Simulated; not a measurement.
# P2H (doublet): PBE, BLYP, r2SCAN, B97M-V, PBE0, B3LYP, wB97M-V, B2PLYP over vertical spin and charge gaps, def2-QZVPP, part 2 of 3

Gaussian basis; def2-QZVPP, all electrons in the functionals, frozen cores in the correlation of double hybrids and RPA. Earlier steps stand in the parts before.

**14. B97M-V, charge 0, doublet**

Contents of in.yaml:

```yaml
crystal:
  periodic: [false, false, false]
  atoms:
    - {symbol: P, position_ang: [0.000000, -0.076741, 0.973875]}
    - {symbol: P, position_ang: [0.000000, 0.033358, -1.013963]}
    - {symbol: H, position_ang: [0.000000, 1.333150, 1.231888]}
basis:
  gaussian: {orbitals: "def2-QZVPP.json"}
magnetization: {spin_polarized: true, initial_magnetization: 1}
hamiltonian: {xc: {name: B97M-V}}
```

Command:

```sh
dft run in.yaml --threads 1 --pin off --events-out ev --progress --plain --max-ram 2393MiB
```

What it wrote, shortened:

```text
Functional definition: B97M-V
  name "B97M-V"
  cite "Mardirossian & Head-Gordon, J. Chem. Phys. 142, 074111 (2015) doi:10.1063/1.4907719"
  cite "Becke, J. Chem. Phys. 107, 8554 (1997) doi:10.1063/1.475007"
  cite "Vydrov & Van Voorhis, J. Chem. Phys. 133, 244103 (2010) doi:10.1063/1.3521275"
  # Of w^i u^j: cxij and so on, Table III.
[...]
  gx(w, u) = cx00 + cx01*u + cx02*u^2 + (cx10 + cx11*u)*w
[...]
  gos(w, u) = cos00 + cos01*u + cos03*u^3 + cos10*w + cos32*w^3*u^2
[...]
      + integral(e_c_pw_mod_opposite_spin*gos(b97_w_opposite, b97_u_opposite)) + vv10(b, c)
750 factors; their error is unknown
[...]
mean field -18588.66258854 eV, -683.1207502808 hartree, gradient 3.9e-5 eV, S^2 0.766054; 5 other end points of the search recorded, 0 dependent functions left out
reference -18588.66263479 eV, -683.1207519804 hartree; 16, 15 occupied and 154, 155 virtual orbitals, 750 factors
Total energy: -18588.66263479 eV, -683.1207519804 hartree
```

It took 24 s on 1 thread of Arm Neoverse V2, shared host; peak memory 0.37 GiB.

From the report: ⟨S²⟩ of the determinant 0.766 (pure doublet: 0.75).

**15. B97M-V, charge 0, quartet**

Changes to in.yaml since step 14:

```diff
@@ -8,3 +8,3 @@
   gaussian: {orbitals: "def2-QZVPP.json"}
-magnetization: {spin_polarized: true, initial_magnetization: 1}
+magnetization: {spin_polarized: true, initial_magnetization: 3}
 hamiltonian: {xc: {name: B97M-V}}
```

Same command.

What it wrote, shortened:

```text
Functional definition: B97M-V
  name "B97M-V"
  cite "Mardirossian & Head-Gordon, J. Chem. Phys. 142, 074111 (2015) doi:10.1063/1.4907719"
  cite "Becke, J. Chem. Phys. 107, 8554 (1997) doi:10.1063/1.475007"
  cite "Vydrov & Van Voorhis, J. Chem. Phys. 133, 244103 (2010) doi:10.1063/1.3521275"
  # Of w^i u^j: cxij and so on, Table III.
[...]
  gx(w, u) = cx00 + cx01*u + cx02*u^2 + (cx10 + cx11*u)*w
[...]
  gos(w, u) = cos00 + cos01*u + cos03*u^3 + cos10*w + cos32*w^3*u^2
[...]
      + integral(e_c_pw_mod_opposite_spin*gos(b97_w_opposite, b97_u_opposite)) + vv10(b, c)
750 factors; their error is unknown
[...]
mean field -18586.42505211 eV, -683.0385223337 hartree, gradient 2.6e-5 eV, S^2 3.764145; 4 other end points of the search recorded, 0 dependent functions left out
reference -18586.42510080 eV, -683.0385241230 hartree; 17, 14 occupied and 153, 156 virtual orbitals, 750 factors
Total energy: -18586.42510080 eV, -683.0385241230 hartree
```

It took 25 s on 1 thread of Arm Neoverse V2, shared host; peak memory 0.37 GiB.

From the report: ⟨S²⟩ of the determinant 3.764 (pure quartet: 3.75).

From charge 0, doublet: +215.9 kJ/mol.

**16. B97M-V, charge 1, singlet**

Changes to in.yaml since step 15:

```diff
@@ -8,3 +8,4 @@
   gaussian: {orbitals: "def2-QZVPP.json"}
-magnetization: {spin_polarized: true, initial_magnetization: 3}
+total_charge: 1
+magnetization: {spin_polarized: true, initial_magnetization: 0}
 hamiltonian: {xc: {name: B97M-V}}
```

Launched as before.

What it wrote, shortened:

```text
Functional definition: B97M-V
  name "B97M-V"
  cite "Mardirossian & Head-Gordon, J. Chem. Phys. 142, 074111 (2015) doi:10.1063/1.4907719"
  cite "Becke, J. Chem. Phys. 107, 8554 (1997) doi:10.1063/1.475007"
  cite "Vydrov & Van Voorhis, J. Chem. Phys. 133, 244103 (2010) doi:10.1063/1.3521275"
  # Of w^i u^j: cxij and so on, Table III.
[...]
  gx(w, u) = cx00 + cx01*u + cx02*u^2 + (cx10 + cx11*u)*w
[...]
  gos(w, u) = cos00 + cos01*u + cos03*u^3 + cos10*w + cos32*w^3*u^2
[...]
      + integral(e_c_pw_mod_opposite_spin*gos(b97_w_opposite, b97_u_opposite)) + vv10(b, c)
750 factors; their error is unknown
[...]
mean field -18579.81224097 eV, -682.7955060066 hartree, gradient 2.4e-5 eV, S^2 0.000000; 3 other end points of the search recorded, 0 dependent functions left out
reference -18579.81229118 eV, -682.7955078517 hartree; 15, 15 occupied and 155, 155 virtual orbitals, 750 factors
Total energy: -18579.81229118 eV, -682.7955078517 hartree
```

Wall time 14 s (1 thread of Arm Neoverse V2, shared host); peak memory 0.26 GiB.

From the report: ⟨S²⟩ of the determinant 0.000 (pure singlet: 0.00).

From charge 0, doublet: +853.9 kJ/mol.

**17. B97M-V, charge 1, triplet**

Changes to in.yaml since step 16:

```diff
@@ -9,3 +9,3 @@
 total_charge: 1
-magnetization: {spin_polarized: true, initial_magnetization: 0}
+magnetization: {spin_polarized: true, initial_magnetization: 2}
 hamiltonian: {xc: {name: B97M-V}}
```

Same command.

What it wrote, shortened:

```text
Functional definition: B97M-V
  name "B97M-V"
  cite "Mardirossian & Head-Gordon, J. Chem. Phys. 142, 074111 (2015) doi:10.1063/1.4907719"
  cite "Becke, J. Chem. Phys. 107, 8554 (1997) doi:10.1063/1.475007"
  cite "Vydrov & Van Voorhis, J. Chem. Phys. 133, 244103 (2010) doi:10.1063/1.3521275"
  # Of w^i u^j: cxij and so on, Table III.
[...]
  gx(w, u) = cx00 + cx01*u + cx02*u^2 + (cx10 + cx11*u)*w
[...]
  gos(w, u) = cos00 + cos01*u + cos03*u^3 + cos10*w + cos32*w^3*u^2
[...]
      + integral(e_c_pw_mod_opposite_spin*gos(b97_w_opposite, b97_u_opposite)) + vv10(b, c)
750 factors; their error is unknown
[...]
mean field -18578.53047427 eV, -682.7484019490 hartree, gradient 3.1e-6 eV, S^2 2.009056; 9 other end points of the search recorded, 0 dependent functions left out
reference -18578.53052742 eV, -682.7484039026 hartree; 16, 14 occupied and 154, 156 virtual orbitals, 750 factors
Total energy: -18578.53052742 eV, -682.7484039026 hartree
```

Run time: 53 s. Hardware: 1 thread of Arm Neoverse V2, shared host; peak memory 0.43 GiB.

From the report: ⟨S²⟩ of the determinant 2.009 (pure triplet: 2.00).

From charge 0, doublet: +977.6 kJ/mol.

**18. PBE0, charge 0, doublet**

Changes to in.yaml since step 17:

```diff
@@ -8,4 +8,4 @@
   gaussian: {orbitals: "def2-QZVPP.json"}
-total_charge: 1
-magnetization: {spin_polarized: true, initial_magnetization: 2}
-hamiltonian: {xc: {name: B97M-V}}
+magnetization: {spin_polarized: true, initial_magnetization: 1}
+hamiltonian: {xc: {name: PBE0}}
+output: {orbitals: {seedname: orbitals}}
```

Launched as before.

What it wrote, shortened:

```text
Functional definition: PBE0
  name "PBE0"
  cite "Adamo & Barone, J. Chem. Phys. 110, 6158 (1999) doi:10.1063/1.478522"
  cite "Perdew, Burke & Ernzerhof, Phys. Rev. Lett. 77, 3865 (1996) doi:10.1103/PhysRevLett.77.3865"
  parent pbe
[...]
814 factors; their error is unknown
[...]
mean field -18586.36686225 eV, -683.0363838957 hartree, gradient 2.9e-5 eV, S^2 0.775682; 2 other end points of the search recorded, 0 dependent functions left out
reference -18586.36688617 eV, -683.0363847749 hartree; 16, 15 occupied and 154, 155 virtual orbitals, 814 factors
Total energy: -18586.36688617 eV, -683.0363847749 hartree
```

Wall time 6 s (1 thread of Arm Neoverse V2, shared host); peak memory 0.31 GiB.

From the report: ⟨S²⟩ of the determinant 0.776 (pure doublet: 0.75).

**19. PBE0, charge 0, quartet**

Changes to in.yaml since step 18:

```diff
@@ -8,3 +8,3 @@
   gaussian: {orbitals: "def2-QZVPP.json"}
-magnetization: {spin_polarized: true, initial_magnetization: 1}
+magnetization: {spin_polarized: true, initial_magnetization: 3}
 hamiltonian: {xc: {name: PBE0}}
```

The command is unchanged.

What it wrote, shortened:

```text
Functional definition: PBE0
  name "PBE0"
  cite "Adamo & Barone, J. Chem. Phys. 110, 6158 (1999) doi:10.1063/1.478522"
  cite "Perdew, Burke & Ernzerhof, Phys. Rev. Lett. 77, 3865 (1996) doi:10.1103/PhysRevLett.77.3865"
  parent pbe
[...]
814 factors; their error is unknown
[...]
mean field -18584.26344426 eV, -682.9590847103 hartree, gradient 2.2e-5 eV, S^2 3.766349; 1 other end points of the search recorded, 0 dependent functions left out
reference -18584.26347069 eV, -682.9590856818 hartree; 17, 14 occupied and 153, 156 virtual orbitals, 814 factors
Total energy: -18584.26347069 eV, -682.9590856818 hartree
```

It took 5.5 s on 1 thread of Arm Neoverse V2, shared host; peak memory 0.31 GiB.

From the report: ⟨S²⟩ of the determinant 3.766 (pure quartet: 3.75).

From charge 0, doublet: +202.9 kJ/mol.

**20. PBE0, charge 1, singlet**

Changes to in.yaml since step 19:

```diff
@@ -8,3 +8,4 @@
   gaussian: {orbitals: "def2-QZVPP.json"}
-magnetization: {spin_polarized: true, initial_magnetization: 3}
+total_charge: 1
+magnetization: {spin_polarized: true, initial_magnetization: 0}
 hamiltonian: {xc: {name: PBE0}}
```

The command is unchanged.

What it wrote, shortened:

```text
Functional definition: PBE0
  name "PBE0"
  cite "Adamo & Barone, J. Chem. Phys. 110, 6158 (1999) doi:10.1063/1.478522"
  cite "Perdew, Burke & Ernzerhof, Phys. Rev. Lett. 77, 3865 (1996) doi:10.1103/PhysRevLett.77.3865"
  parent pbe
[...]
814 factors; their error is unknown
[...]
mean field -18577.41433930 eV, -682.7073847457 hartree, gradient 1.2e-5 eV, S^2 0.000000; 3 other end points of the search recorded, 0 dependent functions left out
reference -18577.41436505 eV, -682.7073856919 hartree; 15, 15 occupied and 155, 155 virtual orbitals, 814 factors
Total energy: -18577.41436505 eV, -682.7073856919 hartree
```

Wall time 11 s (1 thread of Arm Neoverse V2, shared host); peak memory 0.44 GiB.

From the report: ⟨S²⟩ of the determinant 0.000 (pure singlet: 0.00).

From charge 0, doublet: +863.8 kJ/mol.

**21. PBE0, charge 1, triplet**

Changes to in.yaml since step 20:

```diff
@@ -9,3 +9,3 @@
 total_charge: 1
-magnetization: {spin_polarized: true, initial_magnetization: 0}
+magnetization: {spin_polarized: true, initial_magnetization: 2}
 hamiltonian: {xc: {name: PBE0}}
```

Same command.

What it wrote, shortened:

```text
Functional definition: PBE0
  name "PBE0"
  cite "Adamo & Barone, J. Chem. Phys. 110, 6158 (1999) doi:10.1063/1.478522"
  cite "Perdew, Burke & Ernzerhof, Phys. Rev. Lett. 77, 3865 (1996) doi:10.1103/PhysRevLett.77.3865"
  parent pbe
[...]
814 factors; their error is unknown
[...]
mean field -18576.25558297 eV, -682.6648012358 hartree, gradient 1.8e-6 eV, S^2 2.009351; 3 other end points of the search recorded, 0 dependent functions left out
reference -18576.25561111 eV, -682.6648022700 hartree; 16, 14 occupied and 154, 156 virtual orbitals, 814 factors
Total energy: -18576.25561111 eV, -682.6648022700 hartree
```

It took 21 s on 1 thread of Arm Neoverse V2, shared host; peak memory 0.46 GiB.

From the report: ⟨S²⟩ of the determinant 2.009 (pure triplet: 2.00).

From charge 0, doublet: +975.6 kJ/mol.

**22. B3LYP, charge 0, doublet**

Contents of in.yaml:

```yaml
crystal:
  periodic: [false, false, false]
  atoms:
    - {symbol: P, position_ang: [0.000000, -0.076741, 0.973875]}
    - {symbol: P, position_ang: [0.000000, 0.033358, -1.013963]}
    - {symbol: H, position_ang: [0.000000, 1.333150, 1.231888]}
basis:
  gaussian: {orbitals: "def2-QZVPP.json"}
magnetization: {spin_polarized: true, initial_magnetization: 1}
hamiltonian: {xc: {name: B3LYP}}
```

Launched as before.

What it wrote, shortened:

```text
Functional definition: B3LYP
  name "B3LYP"
  cite "Stephens, Devlin, Chabalowski & Frisch, J. Phys. Chem. 98, 11623 (1994) doi:10.1021/j100096a001"
  cite "Becke, Phys. Rev. A 38, 3098 (1988) doi:10.1103/PhysRevA.38.3098"
  cite "Lee, Yang & Parr, Phys. Rev. B 37, 785 (1988) doi:10.1103/PhysRevB.37.785"
  cite "Vosko, Wilk & Nusair, Can. J. Phys. 58, 1200 (1980) doi:10.1139/p80-159"
[...]
800 factors; their error is unknown
[...]
mean field -18594.55634456 eV, -683.3373418195 hartree, gradient 1.7e-5 eV, S^2 0.763422; 2 other end points of the search recorded, 0 dependent functions left out
reference -18594.55653953 eV, -683.3373489846 hartree; 16, 15 occupied and 154, 155 virtual orbitals, 800 factors
Total energy: -18594.55653953 eV, -683.3373489846 hartree
```

Run time: 5.5 s. Hardware: 1 thread of Arm Neoverse V2, shared host; peak memory 0.31 GiB.

From the report: ⟨S²⟩ of the determinant 0.763 (pure doublet: 0.75).

**23. B3LYP, charge 0, quartet**

Changes to in.yaml since step 22:

```diff
@@ -8,3 +8,3 @@
   gaussian: {orbitals: "def2-QZVPP.json"}
-magnetization: {spin_polarized: true, initial_magnetization: 1}
+magnetization: {spin_polarized: true, initial_magnetization: 3}
 hamiltonian: {xc: {name: B3LYP}}
```

Launched as before.

What it wrote, shortened:

```text
Functional definition: B3LYP
  name "B3LYP"
  cite "Stephens, Devlin, Chabalowski & Frisch, J. Phys. Chem. 98, 11623 (1994) doi:10.1021/j100096a001"
  cite "Becke, Phys. Rev. A 38, 3098 (1988) doi:10.1103/PhysRevA.38.3098"
  cite "Lee, Yang & Parr, Phys. Rev. B 37, 785 (1988) doi:10.1103/PhysRevB.37.785"
  cite "Vosko, Wilk & Nusair, Can. J. Phys. 58, 1200 (1980) doi:10.1139/p80-159"
[...]
800 factors; their error is unknown
[...]
mean field -18592.29050595 eV, -683.2540737865 hartree, gradient 2.5e-5 eV, S^2 3.761628; 1 other end points of the search recorded, 0 dependent functions left out
reference -18592.29070607 eV, -683.2540811409 hartree; 17, 14 occupied and 153, 156 virtual orbitals, 800 factors
Total energy: -18592.29070607 eV, -683.2540811409 hartree
```

Wall time 5.5 s (1 thread of Arm Neoverse V2, shared host); peak memory 0.31 GiB.

From the report: ⟨S²⟩ of the determinant 3.762 (pure quartet: 3.75).

From charge 0, doublet: +218.6 kJ/mol.

**24. B3LYP, charge 1, singlet**

Changes to in.yaml since step 23:

```diff
@@ -8,3 +8,4 @@
   gaussian: {orbitals: "def2-QZVPP.json"}
-magnetization: {spin_polarized: true, initial_magnetization: 3}
+total_charge: 1
+magnetization: {spin_polarized: true, initial_magnetization: 0}
 hamiltonian: {xc: {name: B3LYP}}
```

The command is unchanged.

What it wrote, shortened:

```text
Functional definition: B3LYP
  name "B3LYP"
  cite "Stephens, Devlin, Chabalowski & Frisch, J. Phys. Chem. 98, 11623 (1994) doi:10.1021/j100096a001"
  cite "Becke, Phys. Rev. A 38, 3098 (1988) doi:10.1103/PhysRevA.38.3098"
  cite "Lee, Yang & Parr, Phys. Rev. B 37, 785 (1988) doi:10.1103/PhysRevB.37.785"
  cite "Vosko, Wilk & Nusair, Can. J. Phys. 58, 1200 (1980) doi:10.1139/p80-159"
[...]
800 factors; their error is unknown
[...]
mean field -18585.69615807 eV, -683.0117359719 hartree, gradient 5.9e-6 eV, S^2 0.000000; 3 other end points of the search recorded, 0 dependent functions left out
reference -18585.69635777 eV, -683.0117433105 hartree; 15, 15 occupied and 155, 155 virtual orbitals, 800 factors
Total energy: -18585.69635777 eV, -683.0117433105 hartree
```

Wall time 8 s (1 thread of Arm Neoverse V2, shared host); peak memory 0.32 GiB.

From the report: ⟨S²⟩ of the determinant 0.000 (pure singlet: 0.00).

From charge 0, doublet: +854.9 kJ/mol.

**25. B3LYP, charge 1, triplet**

Changes to in.yaml since step 24:

```diff
@@ -9,3 +9,3 @@
 total_charge: 1
-magnetization: {spin_polarized: true, initial_magnetization: 0}
+magnetization: {spin_polarized: true, initial_magnetization: 2}
 hamiltonian: {xc: {name: B3LYP}}
```

Same command.

What it wrote, shortened:

```text
Functional definition: B3LYP
  name "B3LYP"
  cite "Stephens, Devlin, Chabalowski & Frisch, J. Phys. Chem. 98, 11623 (1994) doi:10.1021/j100096a001"
  cite "Becke, Phys. Rev. A 38, 3098 (1988) doi:10.1103/PhysRevA.38.3098"
  cite "Lee, Yang & Parr, Phys. Rev. B 37, 785 (1988) doi:10.1103/PhysRevB.37.785"
  cite "Vosko, Wilk & Nusair, Can. J. Phys. 58, 1200 (1980) doi:10.1139/p80-159"
[...]
800 factors; their error is unknown
[...]
mean field -18584.42844860 eV, -682.9651485080 hartree, gradient 2.2e-6 eV, S^2 2.006790; 3 other end points of the search recorded, 0 dependent functions left out
reference -18584.42865304 eV, -682.9651560212 hartree; 16, 14 occupied and 154, 156 virtual orbitals, 800 factors
Total energy: -18584.42865304 eV, -682.9651560212 hartree
```

It took 11 s on 1 thread of Arm Neoverse V2, shared host; peak memory 0.44 GiB.

From the report: ⟨S²⟩ of the determinant 2.007 (pure triplet: 2.00).

From charge 0, doublet: +977.2 kJ/mol.

[end of part 2 of 3]
